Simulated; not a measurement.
# BSiH₅ (singlet): wB97M-V, HSE06 over a scan of the distance B1–H4 along a hydrogen transfer, cc-pVDZ

How well do these functionals follow the top wave-function level for BSiH₅ (singlet) over a scan of the distance B1–H4 along a hydrogen transfer?

Program: an electronic-structure code, Gaussian basis. Level of theory: cc-pVDZ, all electrons in the functionals. These are calculated values, not measurements.

The runs, in order: wB97M-V, HSE06, at 1.110 Å; 1.194 Å; 1.296 Å; 1.398 Å; 1.501 Å; 1.603 Å; 1.705 Å; 1.808 Å; 1.910 Å.

6 further runs of the same task are left out: 1 for a mislabelled method, 4 that didn't finish, 1 set aside as unsound or not needed.

## (1) The geometry

The geometry derives from fragments relaxed apart (PBE0/def2-TZVP) and kept rigid, so it is no stationary point. A hydrogen atom is moved between rigid fragments.

7 atoms, charge 0, spin multiplicity 1.

Atoms are counted from 1 here; the program's logs count them from 0.

Bond lengths: B1–H2 1.193 Å, B1–H3 1.193 Å, Si5–H6 1.526 Å, Si5–H7 1.526 Å. Angles: H2–B1–H3 120.0°, H6–Si5–H7 91.2°.

No dispersion term is added; wB97M-V holds VV10 nonlocal correlation. HSE06 is the plane-wave form.

The geometry shown and the zero of energy belong to the point 1.501 Å. The yardstick, RCCSDT(Q), and other wave-function levels (R restricted, U unrestricted, valence and pair active spaces) come from earlier runs.

## (2) wB97M-V, 1.110 Å

The input, in.yaml:

```yaml
crystal:
  periodic: [false, false, false]
  atoms:
    - {symbol: B, position_ang: [-2.321311, 0.040114, 0.000000]}
    - {symbol: H, position_ang: [-2.918044, 1.073685, 0.000000]}
    - {symbol: H, position_ang: [-2.918044, -0.993457, 0.000000]}
    - {symbol: H, position_ang: [-1.211311, 0.040114, 0.000000]}
    - {symbol: Si, position_ang: [1.028689, 0.040114, 0.000000]}
    - {symbol: H, position_ang: [1.640870, -0.834170, 1.090012]}
    - {symbol: H, position_ang: [1.640870, -0.834170, -1.090012]}
basis:
  gaussian: {orbitals: cc-pVDZ}
magnetization: {spin_polarized: true, initial_magnetization: 0}
hamiltonian: {xc: {name: wB97M-V}}
output: {forces: true, orbitals: {seedname: orbitals}}
```

Launch:

```
$ dft run in.yaml --threads 1 --pin off --events-out ev --progress --plain --max-ram 2393MiB
```

Standard output (excerpt; [...] marks lines left out):

```text
Functional definition: wB97M-V
  name "wB97M-V"
  cite "Mardirossian & Head-Gordon, J. Chem. Phys. 144, 214110 (2016) doi:10.1063/1.4952647"
  cite "Becke, J. Chem. Phys. 107, 8554 (1997) doi:10.1063/1.475007"
  cite "Vydrov & Van Voorhis, J. Chem. Phys. 133, 244103 (2010) doi:10.1063/1.3521275"
  # Of w^i u^j: cxij and so on, Table III.
[...]
  gx(w, u) = 1 - cx + cx01*u + cx10*w
  gss(w, u) = css00 + css04*u^4 + css10*w + css20*w^2 + css43*w^4*u^3
  gos(w, u) = cos00 + cos10*w + (cos20 + cos21*u)*w^2 + (cos60 + cos61*u)*w^6
[...]
      + integral(e_c_pw_mod_opposite_spin*gos(b97_w_opposite, b97_u_opposite)) + vv10(b, c)
530 factors; integrals over basis functions are off by at most 1.1e-3 eV
[...]
Total energy: -8629.70310145 eV, -317.1357395556 hartree
Atom 0 at    -2.321311     0.040114     0.000000 Å, force    -3.025034    -0.217651    -0.000000 eV/Å
Atom 1 at    -2.918044     1.073685     0.000000 Å, force    -0.000464     0.153816     0.000000 eV/Å
Atom 2 at    -2.918044    -0.993457     0.000000 Å, force    -0.118089    -0.142465    -0.000000 eV/Å
Atom 3 at    -1.211311     0.040114     0.000000 Å, force     2.612130    -0.035578     0.000000 eV/Å
Atom 4 at     1.028689     0.040114     0.000000 Å, force     0.874999     0.800696    -0.000000 eV/Å
Atom 5 at     1.640870    -0.834170     1.090012 Å, force    -0.171771    -0.279409     0.129717 eV/Å
Atom 6 at     1.640870    -0.834170    -1.090012 Å, force    -0.171771    -0.279409    -0.129717 eV/Å
Dipole moment:    -0.173084    -0.026415     0.000000 e Å
```

Run time: 9.5 s. Hardware: 1 thread of Arm Neoverse V1, shared host.

From the report: ⟨S²⟩ of the determinant 0.000 (pure singlet: 0.00).

## (3) wB97M-V, 1.194 Å

The input, in.yaml:

```yaml
crystal:
  periodic: [false, false, false]
  atoms:
    - {symbol: B, position_ang: [-2.323226, 0.040114, 0.000000]}
    - {symbol: H, position_ang: [-2.919959, 1.073685, 0.000000]}
    - {symbol: H, position_ang: [-2.919959, -0.993457, 0.000000]}
    - {symbol: H, position_ang: [-1.129760, 0.040114, 0.000000]}
    - {symbol: Si, position_ang: [1.026774, 0.040114, 0.000000]}
    - {symbol: H, position_ang: [1.638955, -0.834170, 1.090012]}
    - {symbol: H, position_ang: [1.638955, -0.834170, -1.090012]}
basis:
  gaussian: {orbitals: cc-pVDZ}
magnetization: {spin_polarized: true, initial_magnetization: 0}
hamiltonian: {xc: {name: wB97M-V}}
output: {forces: true, orbitals: {seedname: orbitals}}
```

Same command.

Standard output (excerpt; [...] marks lines left out):

```text
Functional definition: wB97M-V
  name "wB97M-V"
  cite "Mardirossian & Head-Gordon, J. Chem. Phys. 144, 214110 (2016) doi:10.1063/1.4952647"
  cite "Becke, J. Chem. Phys. 107, 8554 (1997) doi:10.1063/1.475007"
  cite "Vydrov & Van Voorhis, J. Chem. Phys. 133, 244103 (2010) doi:10.1063/1.3521275"
  # Of w^i u^j: cxij and so on, Table III.
[...]
  gx(w, u) = 1 - cx + cx01*u + cx10*w
[...]
Atom 3 at    -1.129760     0.040114     0.000000 Å, force     0.118435    -0.050856     0.000000 eV/Å
Atom 4 at     1.026774     0.040114     0.000000 Å, force     0.990367     0.885121     0.000000 eV/Å
Atom 5 at     1.638955    -0.834170     1.090012 Å, force    -0.216879    -0.299845     0.137880 eV/Å
Atom 6 at     1.638955    -0.834170    -1.090012 Å, force    -0.216879    -0.299845    -0.137880 eV/Å
Dipole moment:    -0.229730    -0.028082    -0.000000 e Å
```

Run time: 9.5 s. Hardware: 1 thread of Arm Neoverse V1, shared host.

From the report: ⟨S²⟩ of the determinant 0.000 (pure singlet: 0.00).

## (4) wB97M-V, 1.296 Å

The input, in.yaml:

```yaml
crystal:
  periodic: [false, false, false]
  atoms:
    - {symbol: B, position_ang: [-2.325578, 0.040114, 0.000000]}
    - {symbol: H, position_ang: [-2.922311, 1.073685, 0.000000]}
    - {symbol: H, position_ang: [-2.922311, -0.993457, 0.000000]}
    - {symbol: H, position_ang: [-1.029578, 0.040114, 0.000000]}
    - {symbol: Si, position_ang: [1.024422, 0.040114, 0.000000]}
    - {symbol: H, position_ang: [1.636603, -0.834170, 1.090012]}
    - {symbol: H, position_ang: [1.636602, -0.834170, -1.090012]}
basis:
  gaussian: {orbitals: cc-pVDZ}
magnetization: {spin_polarized: true, initial_magnetization: 0}
hamiltonian: {xc: {name: wB97M-V}}
output: {forces: true, orbitals: {seedname: orbitals}}
```

Launched as before.

Standard output (excerpt; [...] marks lines left out):

```text
Functional definition: wB97M-V
  name "wB97M-V"
  cite "Mardirossian & Head-Gordon, J. Chem. Phys. 144, 214110 (2016) doi:10.1063/1.4952647"
  cite "Becke, J. Chem. Phys. 107, 8554 (1997) doi:10.1063/1.475007"
  cite "Vydrov & Van Voorhis, J. Chem. Phys. 133, 244103 (2010) doi:10.1063/1.3521275"
  # Of w^i u^j: cxij and so on, Table III.
[...]
  gx(w, u) = 1 - cx + cx01*u + cx10*w
[...]
Atom 3 at    -1.029578     0.040114     0.000000 Å, force    -1.740424    -0.062135     0.000000 eV/Å
Atom 4 at     1.024422     0.040114     0.000000 Å, force     1.126099     0.970630     0.000000 eV/Å
Atom 5 at     1.636603    -0.834170     1.090012 Å, force    -0.277315    -0.316630     0.148257 eV/Å
Atom 6 at     1.636602    -0.834170    -1.090012 Å, force    -0.277315    -0.316630    -0.148257 eV/Å
Dipole moment:    -0.303716    -0.028722    -0.000000 e Å
```

Wall time 10 s (1 thread of Arm Neoverse V1, shared host).

From the report: ⟨S²⟩ of the determinant 0.000 (pure singlet: 0.00).

## (5) wB97M-V, 1.398 Å

The input, in.yaml:

```yaml
crystal:
  periodic: [false, false, false]
  atoms:
    - {symbol: B, position_ang: [-2.327918, 0.040114, 0.000000]}
    - {symbol: H, position_ang: [-2.924651, 1.073685, 0.000000]}
    - {symbol: H, position_ang: [-2.924651, -0.993457, 0.000000]}
    - {symbol: H, position_ang: [-0.929918, 0.040114, 0.000000]}
    - {symbol: Si, position_ang: [1.022082, 0.040114, 0.000000]}
    - {symbol: H, position_ang: [1.634263, -0.834170, 1.090012]}
    - {symbol: H, position_ang: [1.634262, -0.834170, -1.090012]}
basis:
  gaussian: {orbitals: cc-pVDZ}
magnetization: {spin_polarized: true, initial_magnetization: 0}
hamiltonian: {xc: {name: wB97M-V}}
output: {forces: true, orbitals: {seedname: orbitals}}
```

Launched as before.

Standard output (excerpt; [...] marks lines left out):

```text
Functional definition: wB97M-V
  name "wB97M-V"
  cite "Mardirossian & Head-Gordon, J. Chem. Phys. 144, 214110 (2016) doi:10.1063/1.4952647"
  cite "Becke, J. Chem. Phys. 107, 8554 (1997) doi:10.1063/1.475007"
  cite "Vydrov & Van Voorhis, J. Chem. Phys. 133, 244103 (2010) doi:10.1063/1.3521275"
  # Of w^i u^j: cxij and so on, Table III.
[...]
  gx(w, u) = 1 - cx + cx01*u + cx10*w
[...]
Atom 3 at    -0.929918     0.040114     0.000000 Å, force    -2.716987    -0.056215     0.000000 eV/Å
Atom 4 at     1.022082     0.040114     0.000000 Å, force     1.255200     1.015481     0.000000 eV/Å
Atom 5 at     1.634263    -0.834170     1.090012 Å, force    -0.338836    -0.318403     0.158108 eV/Å
Atom 6 at     1.634262    -0.834170    -1.090012 Å, force    -0.338836    -0.318403    -0.158108 eV/Å
Dipole moment:    -0.377766    -0.026599     0.000000 e Å
```

Run time: 11 s. Hardware: 1 thread of Arm Neoverse V1, shared host.

From the report: ⟨S²⟩ of the determinant 0.000 (pure singlet: 0.00).

## (6) wB97M-V, 1.501 Å

The input, in.yaml:

```yaml
crystal:
  periodic: [false, false, false]
  atoms:
    - {symbol: B, position_ang: [-2.330281, 0.040114, 0.000000]}
    - {symbol: H, position_ang: [-2.927014, 1.073685, 0.000000]}
    - {symbol: H, position_ang: [-2.927014, -0.993457, 0.000000]}
    - {symbol: H, position_ang: [-0.829281, 0.040114, 0.000000]}
    - {symbol: Si, position_ang: [1.019719, 0.040114, 0.000000]}
    - {symbol: H, position_ang: [1.631900, -0.834170, 1.090012]}
    - {symbol: H, position_ang: [1.631900, -0.834170, -1.090012]}
basis:
  gaussian: {orbitals: cc-pVDZ}
magnetization: {spin_polarized: true, initial_magnetization: 0}
hamiltonian: {xc: {name: wB97M-V}}
output: {forces: true, orbitals: {seedname: orbitals}}
```

The command is unchanged.

Standard output (excerpt; [...] marks lines left out):

```text
Functional definition: wB97M-V
  name "wB97M-V"
  cite "Mardirossian & Head-Gordon, J. Chem. Phys. 144, 214110 (2016) doi:10.1063/1.4952647"
  cite "Becke, J. Chem. Phys. 107, 8554 (1997) doi:10.1063/1.475007"
  cite "Vydrov & Van Voorhis, J. Chem. Phys. 133, 244103 (2010) doi:10.1063/1.3521275"
  # Of w^i u^j: cxij and so on, Table III.
[...]
  gx(w, u) = 1 - cx + cx01*u + cx10*w
[...]
Atom 3 at    -0.829281     0.040114     0.000000 Å, force    -3.150523    -0.020774     0.000000 eV/Å
Atom 4 at     1.019719     0.040114     0.000000 Å, force     1.393795     0.995050     0.000000 eV/Å
Atom 5 at     1.631900    -0.834170     1.090012 Å, force    -0.396408    -0.298796     0.166652 eV/Å
Atom 6 at     1.631900    -0.834170    -1.090012 Å, force    -0.396408    -0.298796    -0.166652 eV/Å
Dipole moment:    -0.446919    -0.020127    -0.000000 e Å
```

Wall time 11 s (1 thread of Arm Neoverse V1, shared host).

From the report: ⟨S²⟩ of the determinant 0.000 (pure singlet: 0.00).

## (7) wB97M-V, 1.603 Å

The input, in.yaml:

```yaml
crystal:
  periodic: [false, false, false]
  atoms:
    - {symbol: B, position_ang: [-2.332621, 0.040114, 0.000000]}
    - {symbol: H, position_ang: [-2.929354, 1.073685, 0.000000]}
    - {symbol: H, position_ang: [-2.929354, -0.993457, 0.000000]}
    - {symbol: H, position_ang: [-0.729621, 0.040114, 0.000000]}
    - {symbol: Si, position_ang: [1.017379, 0.040114, 0.000000]}
    - {symbol: H, position_ang: [1.629560, -0.834170, 1.090012]}
    - {symbol: H, position_ang: [1.629560, -0.834170, -1.090012]}
basis:
  gaussian: {orbitals: cc-pVDZ}
magnetization: {spin_polarized: true, initial_magnetization: 0}
hamiltonian: {xc: {name: wB97M-V}}
output: {forces: true, orbitals: {seedname: orbitals}}
```

The command is unchanged.

Standard output (excerpt; [...] marks lines left out):

```text
Functional definition: wB97M-V
  name "wB97M-V"
  cite "Mardirossian & Head-Gordon, J. Chem. Phys. 144, 214110 (2016) doi:10.1063/1.4952647"
  cite "Becke, J. Chem. Phys. 107, 8554 (1997) doi:10.1063/1.475007"
  cite "Vydrov & Van Voorhis, J. Chem. Phys. 133, 244103 (2010) doi:10.1063/1.3521275"
  # Of w^i u^j: cxij and so on, Table III.
[...]
  gx(w, u) = 1 - cx + cx01*u + cx10*w
[...]
Atom 3 at    -0.729621     0.040114     0.000000 Å, force    -3.287455     0.055614    -0.000000 eV/Å
Atom 4 at     1.017379     0.040114     0.000000 Å, force     1.584932     0.886912     0.000000 eV/Å
Atom 5 at     1.629560    -0.834170     1.090012 Å, force    -0.442479    -0.253618     0.173283 eV/Å
Atom 6 at     1.629560    -0.834170    -1.090012 Å, force    -0.442479    -0.253618    -0.173283 eV/Å
Dipole moment:    -0.503053    -0.008024     0.000000 e Å
```

Wall time 11 s (1 thread of Arm Neoverse V1, shared host).

From the report: ⟨S²⟩ of the determinant 0.000 (pure singlet: 0.00).

From 1.501 Å: +7.6 kcal/mol.

## (8) wB97M-V, 1.705 Å

The input, in.yaml:

```yaml
crystal:
  periodic: [false, false, false]
  atoms:
    - {symbol: B, position_ang: [-2.334961, 0.040114, 0.000000]}
    - {symbol: H, position_ang: [-2.931694, 1.073685, 0.000000]}
    - {symbol: H, position_ang: [-2.931694, -0.993457, 0.000000]}
    - {symbol: H, position_ang: [-0.629961, 0.040114, 0.000000]}
    - {symbol: Si, position_ang: [1.015039, 0.040114, 0.000000]}
    - {symbol: H, position_ang: [1.627220, -0.834170, 1.090012]}
    - {symbol: H, position_ang: [1.627220, -0.834170, -1.090012]}
basis:
  gaussian: {orbitals: cc-pVDZ}
magnetization: {spin_polarized: true, initial_magnetization: 0}
hamiltonian: {xc: {name: wB97M-V}}
output: {orbitals: {seedname: orbitals}}
```

Same command.

Standard output (excerpt; [...] marks lines left out):

```text
Functional definition: wB97M-V
  name "wB97M-V"
  cite "Mardirossian & Head-Gordon, J. Chem. Phys. 144, 214110 (2016) doi:10.1063/1.4952647"
  cite "Becke, J. Chem. Phys. 107, 8554 (1997) doi:10.1063/1.475007"
  cite "Vydrov & Van Voorhis, J. Chem. Phys. 133, 244103 (2010) doi:10.1063/1.3521275"
  # Of w^i u^j: cxij and so on, Table III.
[...]
  gx(w, u) = 1 - cx + cx01*u + cx10*w
[...]
531 factors; integrals over basis functions are off by at most 1.8e-3 eV
209 factors; integrals over basis functions are off by at most 1.1e-5 eV
[...]
mean field -8628.50985758 eV, -317.0918886521 hartree, gradient 7.6e-6 eV, S^2 0.064373; 3 other end points of the search recorded, 0 dependent functions left out
reference -8628.50989925 eV, -317.0918901835 hartree; 12, 12 occupied and 45, 45 virtual orbitals, 531 factors
Total energy: -8628.50989925 eV, -317.0918901835 hartree
```

Wall time 24 s (1 thread of Arm Neoverse V1, shared host).

From the report: ⟨S²⟩ of the determinant 0.064 (pure singlet: 0.00).

From 1.501 Å: +15.4 kcal/mol.

## (9) wB97M-V, 1.808 Å

The input, in.yaml:

```yaml
crystal:
  periodic: [false, false, false]
  atoms:
    - {symbol: B, position_ang: [-2.337324, 0.040114, 0.000000]}
    - {symbol: H, position_ang: [-2.934057, 1.073685, 0.000000]}
    - {symbol: H, position_ang: [-2.934057, -0.993457, 0.000000]}
    - {symbol: H, position_ang: [-0.529324, 0.040114, 0.000000]}
    - {symbol: Si, position_ang: [1.012676, 0.040114, 0.000000]}
    - {symbol: H, position_ang: [1.624857, -0.834170, 1.090012]}
    - {symbol: H, position_ang: [1.624857, -0.834170, -1.090012]}
basis:
  gaussian: {orbitals: cc-pVDZ}
magnetization: {spin_polarized: true, initial_magnetization: 0}
hamiltonian: {xc: {name: wB97M-V}}
output: {forces: true, orbitals: {seedname: orbitals}}
```

Same command.

Standard output:

```text
Functional definition: wB97M-V
  name "wB97M-V"
  cite "Mardirossian & Head-Gordon, J. Chem. Phys. 144, 214110 (2016) doi:10.1063/1.4952647"
  cite "Becke, J. Chem. Phys. 107, 8554 (1997) doi:10.1063/1.475007"
  cite "Vydrov & Van Voorhis, J. Chem. Phys. 133, 244103 (2010) doi:10.1063/1.3521275"
  # Of w^i u^j: cxij and so on, Table III.
  parameter omega = 0.3/bohr
  parameter cx = 0.15
  parameter cx01 = 1.007
  parameter cx10 = 0.259
  parameter css00 = 0.443
  parameter css04 = -1.437
  parameter css10 = -4.535
  parameter css20 = -3.390
  parameter css43 = 4.278
  parameter cos00 = 1.000
  parameter cos10 = 1.358
  parameter cos20 = 2.924
  parameter cos21 = -8.812
  parameter cos60 = -1.390
  parameter cos61 = 9.142
  parameter b = 6.0
  parameter c = 0.01
  gx(w, u) = 1 - cx + cx01*u + cx10*w
  gss(w, u) = css00 + css04*u^4 + css10*w + css20*w^2 + css43*w^4*u^3
  gos(w, u) = cos00 + cos10*w + (cos20 + cos21*u)*w^2 + (cos60 + cos61*u)*w^6
  exchange = spin_sum(e_x_unif_sr(omega)*gx(b97_w, b97_u_x)) + cx*exact_x_sr(omega) + exact_x_lr(omega)
  correlation = spin_sum(e_c_pw_mod_same_spin*gss(b97_w, b97_u_same))
      + integral(e_c_pw_mod_opposite_spin*gos(b97_w_opposite, b97_u_opposite)) + vv10(b, c)
530 factors; integrals over basis functions are off by at most 1.9e-3 eV
209 factors; integrals over basis functions are off by at most 1.1e-5 eV
mean field evaluation 1: about -8627.4437 eV, gradient 7.3e0 eV
mean field evaluation 2: about -8627.8491 eV, gradient 5.2e0 eV
mean field evaluation 4: about -8628.0900 eV, gradient 2.4e-1 eV
mean field evaluation 8: about -8628.1450 eV, gradient 2.3e-2 eV
mean field evaluation 16: about -8628.1450 eV, gradient 2.8e-5 eV
mean field evaluation 32: about -8628.2289 eV, gradient 3.1e-5 eV
mean field -8628.22893010 eV, -317.0815647577 hartree, gradient 3.1e-5 eV, S^2 0.474702; 5 other end points of the search recorded, 0 dependent functions left out
the calculation of the forces begins
reference -8628.22897163 eV, -317.0815662837 hartree; 12, 12 occupied and 45, 45 virtual orbitals, 530 factors
Total energy: -8628.22897163 eV, -317.0815662837 hartree
Atom 0 at    -2.337324     0.040114     0.000000 Å, force     0.636667    -0.483530    -0.000000 eV/Å
Atom 1 at    -2.934057     1.073685     0.000000 Å, force     0.343492     0.400432     0.000000 eV/Å
Atom 2 at    -2.934057    -0.993457     0.000000 Å, force     0.166959    -0.303296     0.000000 eV/Å
Atom 3 at    -0.529324     0.040114     0.000000 Å, force    -2.381635     0.282567     0.000000 eV/Å
Atom 4 at     1.012676     0.040114     0.000000 Å, force     2.142311    -0.182678    -0.000000 eV/Å
Atom 5 at     1.624857    -0.834170     1.090012 Å, force    -0.453897     0.143253     0.212337 eV/Å
Atom 6 at     1.624857    -0.834170    -1.090012 Å, force    -0.453897     0.143253    -0.212337 eV/Å
Dipole moment:    -0.424028     0.061692     0.000000 e Å
```

It took 22 s on 1 thread of Arm Neoverse V1, shared host.

From the report: ⟨S²⟩ of the determinant 0.475 (pure singlet: 0.00).

From 1.501 Å: +21.9 kcal/mol.

## (10) wB97M-V, 1.910 Å

The input, in.yaml:

```yaml
crystal:
  periodic: [false, false, false]
  atoms:
    - {symbol: B, position_ang: [-2.339664, 0.040114, 0.000000]}
    - {symbol: H, position_ang: [-2.936397, 1.073685, 0.000000]}
    - {symbol: H, position_ang: [-2.936397, -0.993457, 0.000000]}
    - {symbol: H, position_ang: [-0.429664, 0.040114, 0.000000]}
    - {symbol: Si, position_ang: [1.010336, 0.040114, 0.000000]}
    - {symbol: H, position_ang: [1.622517, -0.834170, 1.090012]}
    - {symbol: H, position_ang: [1.622517, -0.834170, -1.090012]}
basis:
  gaussian: {orbitals: cc-pVDZ}
magnetization: {spin_polarized: true, initial_magnetization: 0}
hamiltonian: {xc: {name: wB97M-V}}
output: {forces: true, orbitals: {seedname: orbitals}}
```

Launched as before.

Standard output:

```text
Functional definition: wB97M-V
  name "wB97M-V"
  cite "Mardirossian & Head-Gordon, J. Chem. Phys. 144, 214110 (2016) doi:10.1063/1.4952647"
  cite "Becke, J. Chem. Phys. 107, 8554 (1997) doi:10.1063/1.475007"
  cite "Vydrov & Van Voorhis, J. Chem. Phys. 133, 244103 (2010) doi:10.1063/1.3521275"
  # Of w^i u^j: cxij and so on, Table III.
  parameter omega = 0.3/bohr
  parameter cx = 0.15
  parameter cx01 = 1.007
  parameter cx10 = 0.259
  parameter css00 = 0.443
  parameter css04 = -1.437
  parameter css10 = -4.535
  parameter css20 = -3.390
  parameter css43 = 4.278
  parameter cos00 = 1.000
  parameter cos10 = 1.358
  parameter cos20 = 2.924
  parameter cos21 = -8.812
  parameter cos60 = -1.390
  parameter cos61 = 9.142
  parameter b = 6.0
  parameter c = 0.01
  gx(w, u) = 1 - cx + cx01*u + cx10*w
  gss(w, u) = css00 + css04*u^4 + css10*w + css20*w^2 + css43*w^4*u^3
  gos(w, u) = cos00 + cos10*w + (cos20 + cos21*u)*w^2 + (cos60 + cos61*u)*w^6
  exchange = spin_sum(e_x_unif_sr(omega)*gx(b97_w, b97_u_x)) + cx*exact_x_sr(omega) + exact_x_lr(omega)
  correlation = spin_sum(e_c_pw_mod_same_spin*gss(b97_w, b97_u_same))
      + integral(e_c_pw_mod_opposite_spin*gos(b97_w_opposite, b97_u_opposite)) + vv10(b, c)
529 factors; integrals over basis functions are off by at most 1.9e-3 eV
209 factors; integrals over basis functions are off by at most 1.4e-5 eV
mean field evaluation 1: about -8626.8370 eV, gradient 8.1e0 eV
mean field evaluation 2: about -8627.1762 eV, gradient 7.5e0 eV
mean field evaluation 4: about -8627.6637 eV, gradient 2.9e-1 eV
mean field evaluation 8: about -8627.7195 eV, gradient 3.4e-2 eV
mean field evaluation 16: about -8627.7195 eV, gradient 2.9e-5 eV
mean field evaluation 32: about -8627.9212 eV, gradient 3.1e-1 eV
mean field evaluation 64: about -8627.6967 eV, gradient 2.0e0 eV
mean field -8627.98006163 eV, -317.0724190099 hartree, gradient 2.4e-5 eV, S^2 0.699502; 4 other end points of the search recorded, 0 dependent functions left out
the calculation of the forces begins
reference -8627.98010307 eV, -317.0724205329 hartree; 12, 12 occupied and 45, 45 virtual orbitals, 529 factors
Total energy: -8627.98010307 eV, -317.0724205329 hartree
Atom 0 at    -2.339664     0.040114     0.000000 Å, force    -0.079538    -0.392905    -0.000000 eV/Å
Atom 1 at    -2.936397     1.073685     0.000000 Å, force     0.269639     0.417742     0.000000 eV/Å
Atom 2 at    -2.936397    -0.993457     0.000000 Å, force     0.134009    -0.334241    -0.000000 eV/Å
Atom 3 at    -0.429664     0.040114     0.000000 Å, force    -2.731171     0.352999    -0.000000 eV/Å
Atom 4 at     1.010336     0.040114     0.000000 Å, force     3.275112    -0.730900    -0.000000 eV/Å
Atom 5 at     1.622517    -0.834170     1.090012 Å, force    -0.434025     0.343652     0.230714 eV/Å
Atom 6 at     1.622517    -0.834170    -1.090012 Å, force    -0.434025     0.343652    -0.230714 eV/Å
Dipole moment:    -0.325467     0.092879    -0.000000 e Å
```

Wall time 25 s (1 thread of Arm Neoverse V1, shared host).

From the report: ⟨S²⟩ of the determinant 0.700 (pure singlet: 0.00). The determinant is far from a pure spin state, so its energy mixes those of several spin states (harmless only where they are near-degenerate, as at dissociation).

From 1.501 Å: +27.6 kcal/mol.

(Part 1 of 2 ends here.)
